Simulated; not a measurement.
SiRu in space group P2_13 (No. 198; Si on 4a, Ru on 4a), PBEsol (plane waves, PAW), all energies at zero smearing, with the estimated change up to a 700 eV cutoff added, with one set of potentials and settings (totals compare only within such a set). Cell of 8 atoms (4 Si, 4 Ru): -25757.812 eV.

| element | reference phase | E (eV/atom) |
|---|---|---|
| Si | Fd-3m, 2 atoms in the cell | -621.4938 |
| Ru | P6_3/mmc, 2 atoms in the cell | -5816.5470 |

Formation energy per atom, worked out: (-25757.812 − 4×(-621.4938) − 4×(-5816.5470))/8 = -0.706 eV/atom (-68 kJ per mol of atoms), at 0 K, without zero-point energy or fitted corrections.

Measured, for comparison: ΔH_f (eV/atom) -0.60 [room temperature; 298 K; as given in Amanda Wang, Ryan Kingsbury, Matthew McDermott et al., Scientific Reports (2021), doi:10.1038/s41598-021-94550-5] against -0.71. The calculation is for a static lattice.

The cell was relaxed with PBEsol under the symmetry of its start. No spin polarisation was allowed. The references are the lowest solids computed at this level, not always the standard phases.

Potentials: the earlier of the program's two PAW sets. The files were generated under PBE; for other functionals the program regenerates the frozen cores, and for LDA and PBEsol the local potential too.
